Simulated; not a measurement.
In the unnamed program at the r²SCAN level (PAW), KTaO$_{3}$ in the cubic perovskite structure (Pm-3m) relaxes to a = 3.989 Å. K has 12 nearest neighbours from 2.82 Å (cuboctahedral); Ta has 6 nearest neighbours from 1.99 Å (octahedral). Against the elements it lies at -2.91 eV/atom, with no fitted shifts.

The Kohn–Sham gap is 2.64 eV (indirect). The valence maximum lies at R and the conduction minimum at Γ. The screened hybrid HSE06 puts the gap at 3.58 eV. Gap from r²SCAN with spin–orbit coupling: 2.49 eV.

The bulk modulus is 210 GPa. The relaxed-ion elastic constants in GPa are C11 = 463, C12 = 83.4, C44 = 108. The elastic constants imply a Debye temperature near 622 K. Perturbation theory gives ε∞ = 4.89. Letting the ions move raises it to ε0 = 1540. Born charges are K +1.13, Ta +8.54, O -3.23 e. The phonon dispersion is stable (no imaginary branch). Without the LO–TO term the highest mode at Γ lies at 532 cm⁻¹. Bader charges are K +0.84, Ta +3.04, O -1.29 e.

Measured, for comparison: gap (eV) 3.64 [indirect; temperature not stated; as given in Burak Himmetoglu, Anderson Janotti, Journal of Physics Condensed Matter (2016), arXiv:1601.06205] against 2.64 (2.49 with spin–orbit coupling); HSE06 3.58; B₀ (GPa) 220 [temperature not stated; as given in S. Tinte, M. G. Stachiotti, C. O. Rodriguez et al., Physical review. B, Condensed matter (1998), arXiv:cond-mat/9809379] against 210; ε∞ 4.59 [room temperature; 300 K; as given in Yoshimasa Fujii, Tunetaro Sakudo, Journal of the Physical Society of Japan (1976), doi:10.1143/jpsj.41.888] against 4.89. The calculation is for a static lattice.

Symmetry was held in the r²SCAN relaxation. No spin polarisation was allowed. The references are the lowest solids computed at this level, not always the standard phases (solids in place of the gases). Scalar-relativistic: spin–orbit coupling is off unless named, which matters more the heavier the elements.

Potentials: the earlier of the program's two PAW sets. The files were generated under PBE; for other functionals the program regenerates the frozen cores, and for LDA and PBEsol the local potential too.
